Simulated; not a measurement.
# SiH4+ (doublet): correlated methods under varied settings at a displaced geometry (v2)

Aim: run SiH4+ (doublet) at one geometry under a spread of methods and options, and see what each costs and gives.

Computed with an electronic-structure code, Gaussian basis. Level: the settings change from run to run.

11 further runs of the same task are left out: 3 that didn't finish, 8 set aside as unsound or not needed.

## 1. What is computed

The geometry is a PBE0/def2-TZVP stationary point (not a proven minimum) with its atoms shifted at random (size 0.100 Å).

5 atoms, charge 1, spin multiplicity 2.

Atoms are counted from 1 here; the program's logs count them from 0.

Bond lengths: Si1–H2 1.562 Å, Si1–H3 1.561 Å, Si1–H4 1.467 Å, Si1–H5 1.668 Å. Angles: H2–Si1–H3 90.0°, H2–Si1–H4 91.7°, H2–Si1–H5 170.2°, H3–Si1–H4 176.0°, H3–Si1–H5 88.8°, H4–Si1–H5 88.8°.

## 2. CCSD on ROHF/def2-TZVP

in.yaml reads:

```yaml
crystal:
  periodic: [false, false, false]
  atoms:
    - {symbol: Si, position_ang: [0.011501, 0.006071, 0.001400]}
    - {symbol: H, position_ang: [-0.164539, 1.105304, 1.096773]}
    - {symbol: H, position_ang: [-0.093596, -1.101809, 1.095550]}
    - {symbol: H, position_ang: [0.023199, 1.010581, -1.067708]}
    - {symbol: H, position_ang: [-0.085537, -1.183241, -1.163634]}
basis:
  gaussian: {orbitals: def2-TZVP}
total_charge: 1
magnetization: {spin_polarized: false, initial_magnetization: 1}
correlation: {method: ccsd, electrons: outside_noble_gas}
```

Started as:

```bash
$ dft run in.yaml --threads 1 --pin off --events-out ev --progress --plain --max-ram 2393MiB
```

Standard output (excerpt; [...] marks lines left out):

```text
Functional definition: HF
  name "HF"
  cite "Fock, Z. Phys. 61, 126 (1930) doi:10.1007/BF01340294"
  parent pbe
[...]
418 factors; integrals over basis functions are off by at most 1.0e-3 eV
[...]
mean field -7912.78891620 eV, -290.7896291893 hartree, gradient 2.8e-6 eV, S^2 0.750000; 3 other end points of the search recorded, 0 dependent functions left out
determinant -7912.78891620 eV, -290.7896291893 hartree, with singles and doubles -7917.08165927 eV, -290.9473845875 hartree
determinant -7909.54065432 eV, -290.6702577669 hartree, with singles and doubles -7914.88193202 eV, -290.8665461019 hartree
5 core orbitals not correlated: weight in the atoms' cores, before any rotation towards them, 1.000 or more for the frozen orbitals, at most 0.000 for the correlated occupied ones
reference -7912.78891620 eV, -290.7896291893 hartree; 4, 3 occupied and 52, 53 virtual orbitals, 418 factors
second order -3.20510808 eV of doubles, -0.15131259 eV of singles
cycle   1  -4.20472396 eV  change   -2.0e-1 eV  update   1.8e-2
[...]
cycle  11  -4.21871407 eV  change    2.1e-6 eV  update   4.7e-6
Total energy: -7917.00763027 eV, -290.9446640719 hartree
```

Wall time 2.1 s (1 thread of Intel Xeon Platinum 8259CL at 2.50GHz, shared host).

From the report: correlation -4.2187 eV; T1 0.035; largest double amplitude 0.05.

## 3. CISD/cc-pVDZ

Edit in.yaml of step 2 so:

```diff
@@ -9,5 +9,5 @@
 basis:
-  gaussian: {orbitals: def2-TZVP}
+  gaussian: {orbitals: cc-pVDZ}
 total_charge: 1
 magnetization: {spin_polarized: false, initial_magnetization: 1}
-correlation: {method: ccsd, electrons: outside_noble_gas}
+correlation: {active_space: {ras: {orbitals: [8, 1, 29], electrons: 17, max_holes: 2, max_particles: 2}, fixed_orbitals: true}}
```

Launched as before.

Standard output:

```text
Functional definition: HF
  name "HF"
  cite "Fock, Z. Phys. 61, 126 (1930) doi:10.1007/BF01340294"
  parent pbe
  exchange = exact_x
  correlation = 0
354 factors; integrals over basis functions are off by at most 1.2e-3 eV
mean field evaluation 1: about -7912.1448 eV, gradient 7.0e0 eV
mean field evaluation 2: about -7912.1628 eV, gradient 7.1e0 eV
mean field evaluation 4: about -7912.4489 eV, gradient 4.2e-1 eV
mean field evaluation 8: about -7912.4566 eV, gradient 1.8e-1 eV
mean field -7912.45931146 eV, -290.7775164386 hartree, gradient 2.6e-6 eV, S^2 0.750000; 0 other end points of the search recorded, 0 dependent functions left out
reference -7912.45931146 eV, -290.7775164386 hartree; 9, 8 occupied and 29, 30 virtual orbitals, 354 factors
state -7916.29337994 eV, -290.9184158565 hartree
Total energy: -7916.29337994 eV, -290.9184158565 hartree
```

Run time: 10 s. Hardware: 1 thread of Intel Xeon Platinum 8259CL at 2.50GHz, shared host.

From the report: 139,470 determinants.

## 4. CCSDT on UHF/def2-SVP

Edit in.yaml of step 3 so:

```diff
@@ -9,5 +9,7 @@
 basis:
-  gaussian: {orbitals: cc-pVDZ}
+  gaussian: {orbitals: def2-SVP}
 total_charge: 1
-magnetization: {spin_polarized: false, initial_magnetization: 1}
-correlation: {active_space: {ras: {orbitals: [8, 1, 29], electrons: 17, max_holes: 2, max_particles: 2}, fixed_orbitals: true}}
+magnetization: {spin_polarized: true, initial_magnetization: 1}
+correlation: {method: ccsdt, electrons: valence}
+accuracy: high
+output: {forces: true}
```

The command is unchanged.

Standard output (excerpt; [...] marks lines left out):

```text
Functional definition: HF
  name "HF"
  cite "Fock, Z. Phys. 61, 126 (1930) doi:10.1007/BF01340294"
  parent pbe
[...]
774 factors; integrals over basis functions are off by at most 2.7e-9 eV
[...]
mean field -7910.34061743 eV, -290.6996558692 hartree, gradient 3.7e-8 eV, S^2 0.806823; 1 other end points of the search recorded, 0 dependent functions left out
determinant -7910.34061743 eV, -290.6996558692 hartree, with singles and doubles -7913.81621218 eV, -290.8273816204 hartree
determinant -7906.93986513 eV, -290.5746805271 hartree, with singles and doubles -7911.65388340 eV, -290.7479175033 hartree
5 core orbitals not correlated: weight in the atoms' cores, before any rotation towards them, 1.000 or more for the frozen orbitals, at most 0.000 for the correlated occupied ones
reference -7910.34061743 eV, -290.6996558692 hartree; 4, 3 occupied and 29, 30 virtual orbitals, 774 factors
second order -2.62380733 eV of doubles, -0.00000000 eV of singles
cycle   1  -3.17840143 eV  change   -5.5e-1 eV  update   6.6e-2
[...]
cycle  32  -3.57501645 eV  change  -5.6e-10 eV  update  4.7e-10
[...]
Total energy: -7913.91563388 eV, -290.8310353005 hartree
Atom 0 at     0.011501     0.006071     0.001400 Å, force    -0.829021    -0.864536     0.646397 eV/Å
Atom 1 at    -0.164539     1.105304     1.096773 Å, force     0.040676    -0.328721    -0.223299 eV/Å
Atom 2 at    -0.093596    -1.101809     1.095550 Å, force     0.369721     0.099476    -0.376456 eV/Å
Atom 3 at     0.023199     1.010581    -1.067708 Å, force     0.391994     0.514293    -0.776395 eV/Å
Atom 4 at    -0.085537    -1.183241    -1.163634 Å, force     0.026629     0.579488     0.729752 eV/Å
Dipole moment:     0.029769    -0.060098    -0.016391 e Å
```

It took 42 s on 1 thread of Intel Xeon Platinum 8259CL at 2.50GHz, shared host; peak memory 0.41 GiB.

From the report: ⟨S²⟩ of the determinant 0.807 (pure doublet: 0.75); correlation -3.5750 eV; T1 0.024; largest double amplitude 0.06.

## 5. CCSDTQ on ROHF/STO-3G

Edit in.yaml of step 4 so:

```diff
@@ -9,7 +9,5 @@
 basis:
-  gaussian: {orbitals: def2-SVP}
+  gaussian: {orbitals: STO-3G}
 total_charge: 1
-magnetization: {spin_polarized: true, initial_magnetization: 1}
-correlation: {method: ccsdt, electrons: valence}
-accuracy: high
-output: {forces: true}
+magnetization: {spin_polarized: false, initial_magnetization: 1}
+correlation: {method: ccsdtq, electrons: all}
```

Same command.

Standard output (excerpt; [...] marks lines left out):

```text
Functional definition: HF
  name "HF"
  cite "Fock, Z. Phys. 61, 126 (1930) doi:10.1007/BF01340294"
  parent pbe
[...]
201 factors; integrals over basis functions are off by at most 2.4e-8 eV
[...]
mean field -7822.37795962 eV, -287.4670878178 hartree, gradient 2.1e-6 eV, S^2 0.750000; 1 other end points of the search recorded, 0 dependent functions left out
determinant -7822.37795962 eV, -287.4670878178 hartree, with singles and doubles -7824.90710799 eV, -287.5600323059 hartree
determinant -7819.15155330 eV, -287.3485195725 hartree, with singles and doubles -7822.50720043 eV, -287.4718373299 hartree
reference -7822.37795962 eV, -287.4670878178 hartree; 9, 8 occupied and 4, 5 virtual orbitals, 201 factors
second order -1.44912824 eV of doubles, -0.20954932 eV of singles
cycle   1  -2.20618014 eV  change   -5.4e-1 eV  update   7.2e-2
[...]
cycle  15  -2.58191876 eV  change   -6.0e-7 eV  update   1.1e-6
Total energy: -7824.95987838 eV, -287.5619715820 hartree
```

Run time: 59 s. Hardware: 1 thread of Intel Xeon Platinum 8259CL at 2.50GHz, shared host; peak memory 0.34 GiB.

From the report: correlation -2.5819 eV; T1 0.023; largest double amplitude 0.11.

## 6. All runs side by side

| level | correlated | functions | energy (eV) | time |
| --- | --- | --- | --- | --- |
| CCSD on ROHF/def2-TZVP | outside noble gas | 61 | -7917.0076 | 2.1 s |
| CISD/cc-pVDZ | all | 38 | -7916.2934 | 10 s |
| CCSDT on UHF/def2-SVP | valence | 38 | -7913.9156 | 42 s |
| CCSDTQ on ROHF/STO-3G | all | 13 | -7824.9599 | 59 s |

## 7. What came out

```
quantity                          value
    runs                              4
quickest  CCSD on ROHF/def2-TZVP, 2.1 s
 slowest    CCSDTQ on ROHF/STO-3G, 59 s
```

What this shows: Total energies in different bases, with other cores or another treatment of relativity can't be set against each other. CCSDTQ on ROHF/STO-3G took 27 times as long as CCSD on ROHF/def2-TZVP; the jobs differ in more than the method.
